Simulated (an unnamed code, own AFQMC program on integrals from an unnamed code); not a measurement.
# CHAl (singlet): AFQMC on the coupled-cluster ladder at scale of all distances = 1.530, 6-31G

Aim: compute CHAl (singlet) with auxiliary-field quantum Monte Carlo on the same integrals as coupled cluster, and set the energies side by side.

Method: 6-31G, frozen cores; program: unnamed code, Gaussian basis, and an in-house AFQMC program on its integrals; all values are calculated.

Plan: Full CI; PBE (unrestricted); CCSD(T) on RHF; Full CI in the symmetry of the determinant; r2SCAN (unrestricted); Full CI; PBE0 (unrestricted); CCSDT(Q) on RHF; B3LYP (unrestricted); wB97M-V (unrestricted); CCSDTQ on RHF; B2PLYP (unrestricted); Phaseless AFQMC, CISD trial on RHF; Phaseless AFQMC, CISD trial on RHF; Phaseless AFQMC, CID trial on RHF; UHF; CCSD(T) on UHF; Full CI; CCSDT(Q) on UHF; CCSDTQ on UHF; Phaseless AFQMC, CISD trial on UHF; Phaseless AFQMC, CISD trial on UHF.

14 further runs of the same task are left out: 2 for a known fault of the program, 12 that didn't finish.

## 1. The geometry

The geometry derives from a PBE0/def2-TZVP stationary point (not a proven minimum). All distances are scaled together.

3 atoms, charge 0, spin multiplicity 1.

Atoms are counted from 1 here; the program's logs count them from 0.

No contacts short enough for the rule that draws bonds.

## 2. Full CI

Input file in.yaml:

```yaml
crystal:
  periodic: [false, false, false]
  atoms:
    - {symbol: Al, position_ang: [0.000000, 0.000000, 0.169533]}
    - {symbol: C, position_ang: [0.000000, 0.000000, -2.773466]}
    - {symbol: H, position_ang: [0.000000, 0.000000, 2.603933]}
basis:
  gaussian: {orbitals: 6-31G}
correlation: {method: fci, electrons: outside_noble_gas}
```

Started as:

```console
dft run in.yaml --threads 1 --pin off --events-out ev --progress --plain --max-ram 15360MiB --backend cuda --devices 0, --max-vram 18GiB
```

Log, cut to the lines that bear on the results:

```text
Functional definition: HF
  name "HF"
  cite "Fock, Z. Phys. 61, 126 (1930) doi:10.1007/BF01340294"
  parent pbe
[...]
498 factors; integrals over basis functions are off by at most 7.0e-8 eV
[...]
mean field -7618.45157225 eV, -279.9729313081 hartree, gradient 8.3e-6 eV, S^2 0.000000; 10 other end points of the search recorded, 0 dependent functions left out; unrestricted orbitals would lower it
determinant -7618.45157225 eV, -279.9729313081 hartree, with singles and doubles -7621.97500185 eV, -280.1024149578 hartree
determinant -7617.70435010 eV, -279.9454714007 hartree, with singles and doubles -7621.01292786 eV, -280.0670593908 hartree
unrestricted determinant -7620.11273377 eV, -280.0339778681 hartree, S^2 1.4426
6 core orbitals not correlated: weight in the atoms' cores, before any rotation towards them, 1.000 or more for the frozen orbitals, at most 0.000 for the correlated occupied ones
reference -7618.45157225 eV, -279.9729313081 hartree; 4, 4 occupied and 14, 14 virtual orbitals, 498 factors
state -7622.66900857 eV, -280.1279192345 hartree
Total energy: -7622.66900857 eV, -280.1279192345 hartree
```

Wall time 9.5 s (1 × NVIDIA H100 80GB HBM3 with 1 thread of AMD EPYC 7R13 (Zen 3), shared host); peak host memory 1.5 GiB.

From the report: 2,340,352 determinants, symmetry A2.

## 3. PBE (unrestricted)

in.yaml, as its differences from that of step 2:

```diff
@@ -8,2 +8,4 @@
   gaussian: {orbitals: 6-31G}
-correlation: {method: fci, electrons: outside_noble_gas}
+magnetization: {spin_polarized: true, initial_magnetization: 0}
+hamiltonian: {xc: {name: PBE}}
+output: {orbitals: {seedname: orbitals}}
```

Started as:

```console
dft run in.yaml --threads 1 --pin off --events-out ev --progress --plain --max-ram 5120MiB --backend cpu
```

Log, cut to the lines that bear on the results:

```text
Functional definition: PBE
  name "PBE"
  cite "Perdew, Burke & Ernzerhof, Phys. Rev. Lett. 77, 3865 (1996) doi:10.1103/PhysRevLett.77.3865"
  parent pbe
[...]
297 factors; integrals over basis functions are off by at most 1.4e-4 eV
[...]
mean field -7634.72704045 eV, -280.5710437326 hartree, gradient 3.8e-6 eV, S^2 1.000000; 17 other end points of the search recorded, 0 dependent functions left out
reference -7634.72707573 eV, -280.5710450293 hartree; 10, 10 occupied and 14, 14 virtual orbitals, 297 factors
Total energy: -7634.72707573 eV, -280.5710450293 hartree
```

Run time: 3.7 s. Hardware: 1 thread of AMD EPYC 7R13 (Zen 3), shared host; peak memory 1.5 GiB.

From the report: ⟨S²⟩ of the determinant 1.000 (pure singlet: 0.00). The determinant is far from a pure spin state, so its energy mixes those of several spin states (harmless only where they are near-degenerate, as at dissociation).

## 4. CCSD(T) on RHF

in.yaml, as its differences from that of step 3:

```diff
@@ -8,4 +8,3 @@
   gaussian: {orbitals: 6-31G}
-magnetization: {spin_polarized: true, initial_magnetization: 0}
-hamiltonian: {xc: {name: PBE}}
-output: {orbitals: {seedname: orbitals}}
+magnetization: {spin_polarized: false}
+correlation: {method: ccsd_t, electrons: outside_noble_gas, hamiltonian_folder: ham}
```

Started as:

```console
dft run in.yaml --threads 1 --pin off --events-out ev --progress --plain --max-ram 15360MiB --backend cuda --devices 0, --max-vram 18GiB
```

Log, cut to the lines that bear on the results:

```text
Functional definition: HF
  name "HF"
  cite "Fock, Z. Phys. 61, 126 (1930) doi:10.1007/BF01340294"
  parent pbe
[...]
297 factors; integrals over basis functions are off by at most 1.4e-4 eV
[...]
mean field -7618.45154272 eV, -279.9729302229 hartree, gradient 8.3e-6 eV, S^2 0.000000; 9 other end points of the search recorded, 0 dependent functions left out; unrestricted orbitals would lower it
[...]
second order -2.14947829 eV of doubles, -0.00000000 eV of singles
cycle   1  -3.52955944 eV  change   -6.1e-3 eV  update   1.8e-2
[...]
cycle  21  -3.63697804 eV  change    7.2e-6 eV  update   7.2e-6
perturbative correction -0.17945208 eV, -0.0065947424 hartree
WARN: the results are in doubt because among natural orbitals full CI differs from the method by -0.275 eV
Total energy: -7622.26797284 eV, -280.1131814432 hartree
In doubt: among natural orbitals full CI differs from the method by -0.275 eV
```

It took 4 s on 1 × NVIDIA H100 80GB HBM3 with 1 thread of AMD EPYC 7R13 (Zen 3), shared host; peak host memory 1.5 GiB.

From the report: correlation -3.8164 eV; T1 0.077; largest double amplitude 0.21. Mind the lines of doubt at the end of the log.

This run also writes the integrals to the folder ham.

## 5. Full CI in the symmetry of the determinant

Input file in.yaml:

```yaml
crystal:
  periodic: [false, false, false]
  atoms:
    - {symbol: Al, position_ang: [0.000000, 0.000000, 0.169533]}
    - {symbol: C, position_ang: [0.000000, 0.000000, -2.773466]}
    - {symbol: H, position_ang: [0.000000, 0.000000, 2.603933]}
basis:
  gaussian: {orbitals: 6-31G, occupation: {up: {"A1": 7, "B1": 2, "B2": 1}, down: {"A1": 7, "B1": 2, "B2": 1}}}
correlation: {method: fci, electrons: outside_noble_gas}
```

The command is unchanged.

Log, cut to the lines that bear on the results:

```text
Functional definition: HF
  name "HF"
  cite "Fock, Z. Phys. 61, 126 (1930) doi:10.1007/BF01340294"
  parent pbe
[...]
498 factors; integrals over basis functions are off by at most 7.0e-8 eV
[...]
mean field -7618.45157225 eV, -279.9729313081 hartree, gradient 1.7e-6 eV, S^2 0.000000; 0 other end points of the search recorded, 0 dependent functions left out; unrestricted orbitals would lower it
[...]
unrestricted determinant -7620.11273377 eV, -280.0339778681 hartree, S^2 1.4426
6 core orbitals not correlated: weight in the atoms' cores, before any rotation towards them, 1.000 or more for the frozen orbitals, at most 0.000 for the correlated occupied ones
reference -7618.45157225 eV, -279.9729313081 hartree; 4, 4 occupied and 14, 14 virtual orbitals, 498 factors
state -7622.66900855 eV, -280.1279192335 hartree
Total energy: -7622.66900855 eV, -280.1279192335 hartree
```

Wall time 2 s (1 × NVIDIA H100 80GB HBM3 with 1 thread of AMD EPYC 7R13 (Zen 3), shared host); peak host memory 1.5 GiB.

From the report: 2,341,648 determinants, symmetry A1.

## 6. r2SCAN (unrestricted)

Input file in.yaml:

```yaml
crystal:
  periodic: [false, false, false]
  atoms:
    - {symbol: Al, position_ang: [0.000000, 0.000000, 0.169533]}
    - {symbol: C, position_ang: [0.000000, 0.000000, -2.773466]}
    - {symbol: H, position_ang: [0.000000, 0.000000, 2.603933]}
basis:
  gaussian: {orbitals: 6-31G}
magnetization: {spin_polarized: true, initial_magnetization: 0}
hamiltonian: {xc: {name: r2SCAN}}
```

Started as:

```console
dft run in.yaml --threads 1 --pin off --events-out ev --progress --plain --max-ram 5120MiB --backend cpu
```

Log, cut to the lines that bear on the results:

```text
Functional definition: r2SCAN
  name "r2SCAN"
  cite "Furness, Kaplan, Ning, Perdew & Sun, J. Phys. Chem. Lett. 11, 8208 (2020) doi:10.1021/acs.jpclett.0c02405"
  cite "Furness, Kaplan, Ning, Perdew & Sun, J. Phys. Chem. Lett. 11, 9248 (2020) doi:10.1021/acs.jpclett.0c03077"
  parent r2scan
[...]
297 factors; integrals over basis functions are off by at most 1.4e-4 eV
[...]
mean field -7638.18965201 eV, -280.6982923604 hartree, gradient 1.3e-5 eV, S^2 1.282095; 18 other end points of the search recorded, 0 dependent functions left out
reference -7638.18966618 eV, -280.6982928811 hartree; 10, 10 occupied and 14, 14 virtual orbitals, 297 factors
Total energy: -7638.18966618 eV, -280.6982928811 hartree
```

Run time: 10 s. Hardware: 1 thread of AMD EPYC 7R13 (Zen 3), shared host; peak memory 1.5 GiB.

From the report: ⟨S²⟩ of the determinant 1.282 (pure singlet: 0.00). The determinant is far from a pure spin state, so its energy mixes those of several spin states (harmless only where they are near-degenerate, as at dissociation).

## 7. Full CI

Input file in.yaml:

```yaml
hamiltonian:
  integrals:
    folder: ../ham
correlation: {method: fci}
```

Started as:

```console
dft run in.yaml --threads 1 --pin off --events-out ev --progress --plain --max-ram 15360MiB --backend cuda --devices 0, --max-vram 18GiB
```

Log:

```text
Functional definition: HF
  name "HF"
  cite "Fock, Z. Phys. 61, 126 (1930) doi:10.1007/BF01340294"
  parent pbe
  exchange = exact_x
  correlation = 0
reference -7618.45154272 eV, -279.9729302229 hartree; 4, 4 occupied and 14, 14 virtual orbitals, 297 factors
state -7622.66897238 eV, -280.1279179043 hartree
Total energy: -7622.66897238 eV, -280.1279179043 hartree
```

Wall time 8.5 s (1 × NVIDIA H100 80GB HBM3 with 1 thread of AMD EPYC 7R13 (Zen 3), shared host); peak host memory 1.5 GiB.

From the report: 2,340,352 determinants.

## 8. PBE0 (unrestricted)

Input file in.yaml:

```yaml
crystal:
  periodic: [false, false, false]
  atoms:
    - {symbol: Al, position_ang: [0.000000, 0.000000, 0.169533]}
    - {symbol: C, position_ang: [0.000000, 0.000000, -2.773466]}
    - {symbol: H, position_ang: [0.000000, 0.000000, 2.603933]}
basis:
  gaussian: {orbitals: 6-31G}
magnetization: {spin_polarized: true, initial_magnetization: 0}
hamiltonian: {xc: {name: PBE0}}
output: {orbitals: {seedname: orbitals}}
```

Started as:

```console
dft run in.yaml --threads 1 --pin off --events-out ev --progress --plain --max-ram 5120MiB --backend cpu
```

Log, cut to the lines that bear on the results:

```text
Functional definition: PBE0
  name "PBE0"
  cite "Adamo & Barone, J. Chem. Phys. 110, 6158 (1999) doi:10.1063/1.478522"
  cite "Perdew, Burke & Ernzerhof, Phys. Rev. Lett. 77, 3865 (1996) doi:10.1103/PhysRevLett.77.3865"
  parent pbe
[...]
297 factors; integrals over basis functions are off by at most 1.4e-4 eV
[...]
mean field -7635.13741160 eV, -280.5861245942 hartree, gradient 4.2e-6 eV, S^2 1.002984; 9 other end points of the search recorded, 0 dependent functions left out
reference -7635.13743781 eV, -280.5861255576 hartree; 10, 10 occupied and 14, 14 virtual orbitals, 297 factors
Total energy: -7635.13743781 eV, -280.5861255576 hartree
```

Run time: 3.4 s. Hardware: 1 thread of AMD EPYC 7R13 (Zen 3), shared host; peak memory 1.5 GiB.

From the report: ⟨S²⟩ of the determinant 1.003 (pure singlet: 0.00). The determinant is far from a pure spin state, so its energy mixes those of several spin states (harmless only where they are near-degenerate, as at dissociation).

## 9. CCSDT(Q) on RHF

in.yaml, as its differences from that of step 8:

```diff
@@ -8,4 +8,3 @@
   gaussian: {orbitals: 6-31G}
-magnetization: {spin_polarized: true, initial_magnetization: 0}
-hamiltonian: {xc: {name: PBE0}}
-output: {orbitals: {seedname: orbitals}}
+magnetization: {spin_polarized: false}
+correlation: {method: ccsdt_q, electrons: outside_noble_gas}
```

Started as:

```console
dft run in.yaml --threads 1 --pin off --events-out ev --progress --plain --max-ram 15360MiB --backend cuda --devices 0, --max-vram 18GiB
```

Log, cut to the lines that bear on the results:

```text
Functional definition: HF
  name "HF"
  cite "Fock, Z. Phys. 61, 126 (1930) doi:10.1007/BF01340294"
  parent pbe
[...]
498 factors; integrals over basis functions are off by at most 7.0e-8 eV
[...]
mean field -7618.45157225 eV, -279.9729313081 hartree, gradient 8.3e-6 eV, S^2 0.000000; 10 other end points of the search recorded, 0 dependent functions left out; unrestricted orbitals would lower it
[...]
second order -2.14952077 eV of doubles, -0.00000000 eV of singles
cycle   1  -2.84249395 eV  change   -6.9e-1 eV  update   1.1e-1
[...]
cycle  60  -4.06020989 eV  change    1.7e-7 eV  update   4.9e-7
perturbative correction -0.18357350 eV, -0.0067462019 hartree
WARN: the results are in doubt because among natural orbitals full CI differs from the method by +0.080 eV
Total energy: -7622.69535564 eV, -280.1288874714 hartree
In doubt: among natural orbitals full CI differs from the method by +0.080 eV
```

Wall time 5 s (1 × NVIDIA H100 80GB HBM3 with 1 thread of AMD EPYC 7R13 (Zen 3), shared host); peak host memory 1.5 GiB.

From the report: correlation -4.2438 eV; T1 0.144; largest double amplitude 0.31. Mind the lines of doubt at the end of the log.

## 10. B3LYP (unrestricted)

in.yaml, as its differences from that of step 9:

```diff
@@ -8,3 +8,3 @@
   gaussian: {orbitals: 6-31G}
-magnetization: {spin_polarized: false}
-correlation: {method: ccsdt_q, electrons: outside_noble_gas}
+magnetization: {spin_polarized: true, initial_magnetization: 0}
+hamiltonian: {xc: {name: B3LYP}}
```

Started as:

```console
dft run in.yaml --threads 1 --pin off --events-out ev --progress --plain --max-ram 5120MiB --backend cpu
```

Log, cut to the lines that bear on the results:

```text
Functional definition: B3LYP
  name "B3LYP"
  cite "Stephens, Devlin, Chabalowski & Frisch, J. Phys. Chem. 98, 11623 (1994) doi:10.1021/j100096a001"
  cite "Becke, Phys. Rev. A 38, 3098 (1988) doi:10.1103/PhysRevA.38.3098"
  cite "Lee, Yang & Parr, Phys. Rev. B 37, 785 (1988) doi:10.1103/PhysRevB.37.785"
  cite "Vosko, Wilk & Nusair, Can. J. Phys. 58, 1200 (1980) doi:10.1139/p80-159"
[...]
297 factors; integrals over basis functions are off by at most 1.4e-4 eV
[...]
mean field -7640.50882166 eV, -280.7835202732 hartree, gradient 2.7e-6 eV, S^2 1.000000; 10 other end points of the search recorded, 0 dependent functions left out
reference -7640.50903552 eV, -280.7835281323 hartree; 10, 10 occupied and 14, 14 virtual orbitals, 297 factors
Total energy: -7640.50903552 eV, -280.7835281323 hartree
```

Run time: 3.5 s. Hardware: 1 thread of AMD EPYC 7R13 (Zen 3), shared host; peak memory 1.5 GiB.

From the report: ⟨S²⟩ of the determinant 1.000 (pure singlet: 0.00). The determinant is far from a pure spin state, so its energy mixes those of several spin states (harmless only where they are near-degenerate, as at dissociation).

## 11. wB97M-V (unrestricted)

in.yaml, as its differences from that of step 10:

```diff
@@ -9,2 +9,3 @@
 magnetization: {spin_polarized: true, initial_magnetization: 0}
-hamiltonian: {xc: {name: B3LYP}}
+hamiltonian: {xc: {name: wB97M-V}}
+output: {orbitals: {seedname: orbitals}}
```

The command is unchanged.

Log, cut to the lines that bear on the results:

```text
Functional definition: wB97M-V
  name "wB97M-V"
  cite "Mardirossian & Head-Gordon, J. Chem. Phys. 144, 214110 (2016) doi:10.1063/1.4952647"
  cite "Becke, J. Chem. Phys. 107, 8554 (1997) doi:10.1063/1.475007"
  cite "Vydrov & Van Voorhis, J. Chem. Phys. 133, 244103 (2010) doi:10.1063/1.3521275"
  # Of w^i u^j: cxij and so on, Table III.
[...]
  gx(w, u) = 1 - cx + cx01*u + cx10*w
[...]
297 factors; integrals over basis functions are off by at most 1.4e-4 eV
121 factors; integrals over basis functions are off by at most 9.2e-6 eV
[...]
mean field -7638.50638013 eV, -280.7099319041 hartree, gradient 2.0e-5 eV, S^2 1.000000; 6 other end points of the search recorded, 0 dependent functions left out
reference -7638.50642138 eV, -280.7099334202 hartree; 10, 10 occupied and 14, 14 virtual orbitals, 297 factors
Total energy: -7638.50642138 eV, -280.7099334202 hartree
```

Run time: 6.5 s. Hardware: 1 thread of AMD EPYC 7R13 (Zen 3), shared host; peak memory 1.5 GiB.

From the report: ⟨S²⟩ of the determinant 1.000 (pure singlet: 0.00). The determinant is far from a pure spin state, so its energy mixes those of several spin states (harmless only where they are near-degenerate, as at dissociation).

## 12. CCSDTQ on RHF

in.yaml, as its differences from that of step 11:

```diff
@@ -8,4 +8,3 @@
   gaussian: {orbitals: 6-31G}
-magnetization: {spin_polarized: true, initial_magnetization: 0}
-hamiltonian: {xc: {name: wB97M-V}}
-output: {orbitals: {seedname: orbitals}}
+magnetization: {spin_polarized: false}
+correlation: {method: ccsdtq, electrons: outside_noble_gas}
```

Started as:

```console
dft run in.yaml --threads 1 --pin off --events-out ev --progress --plain --max-ram 15360MiB --backend cuda --devices 0, --max-vram 18GiB
```

Log, cut to the lines that bear on the results:

```text
Functional definition: HF
  name "HF"
  cite "Fock, Z. Phys. 61, 126 (1930) doi:10.1007/BF01340294"
  parent pbe
[...]
498 factors; integrals over basis functions are off by at most 7.0e-8 eV
[...]
mean field -7618.45157225 eV, -279.9729313081 hartree, gradient 8.3e-6 eV, S^2 0.000000; 10 other end points of the search recorded, 0 dependent functions left out; unrestricted orbitals would lower it
[...]
reference -7618.45157225 eV, -279.9729313081 hartree; 4, 4 occupied and 14, 14 virtual orbitals, 498 factors
second order -2.14952077 eV of doubles, -0.00000000 eV of singles
cycle   1  -2.84249482 eV  change   -6.9e-1 eV  update   1.1e-1
[...]
cycle  51  -4.18787447 eV  change    8.5e-8 eV  update   6.9e-8
WARN: the results are in doubt because among natural orbitals the method converges to other amplitudes
Total energy: -7622.63944672 eV, -280.1268328564 hartree
In doubt: among natural orbitals the method converges to other amplitudes
```

Wall time 9 s (1 × NVIDIA H100 80GB HBM3 with 1 thread of AMD EPYC 7R13 (Zen 3), shared host); peak host memory 1.5 GiB.

From the report: correlation -4.1879 eV; T1 0.144; largest double amplitude 0.58. Mind the lines of doubt at the end of the log.

## 13. B2PLYP (unrestricted)

in.yaml, as its differences from that of step 12:

```diff
@@ -8,3 +8,4 @@
   gaussian: {orbitals: 6-31G}
-magnetization: {spin_polarized: false}
-correlation: {method: ccsdtq, electrons: outside_noble_gas}
+magnetization: {spin_polarized: true, initial_magnetization: 0}
+hamiltonian: {xc: {name: B2PLYP}}
+correlation: {electrons: outside_noble_gas}
```

Started as:

```console
dft run in.yaml --threads 1 --pin off --events-out ev --progress --plain --max-ram 5120MiB --backend cpu
```

Log, cut to the lines that bear on the results:

```text
Functional definition: B2PLYP
  name "B2PLYP"
  cite "Grimme, J. Chem. Phys. 124, 034108 (2006) doi:10.1063/1.2148954"
  cite "Becke, Phys. Rev. A 38, 3098 (1988) doi:10.1103/PhysRevA.38.3098"
  cite "Lee, Yang & Parr, Phys. Rev. B 37, 785 (1988) doi:10.1103/PhysRevB.37.785"
[...]
297 factors; integrals over basis functions are off by at most 1.4e-4 eV
[...]
mean field -7634.08394854 eV, -280.5474105408 hartree, gradient 2.7e-6 eV, S^2 1.171308; 11 other end points of the search recorded, 0 dependent functions left out
6 core orbitals not correlated: weight in the atoms' cores, before any rotation towards them, 1.000 or more for the frozen orbitals, at most 0.000 for the correlated occupied ones
reference -7634.08408553 eV, -280.5474155752 hartree; 4, 4 occupied and 14, 14 virtual orbitals, 297 factors
second order -2.52687983 eV of doubles, -0.00000000 eV of singles
Total energy: -7634.76634309 eV, -280.5724880779 hartree
```

Run time: 2.6 s. Hardware: 1 thread of AMD EPYC 7R13 (Zen 3), shared host; peak memory 1.5 GiB.

From the report: ⟨S²⟩ of the determinant 1.171 (pure singlet: 0.00). The determinant is far from a pure spin state, so its energy mixes those of several spin states (harmless only where they are near-degenerate, as at dissociation).

[end of part 1 of 4]
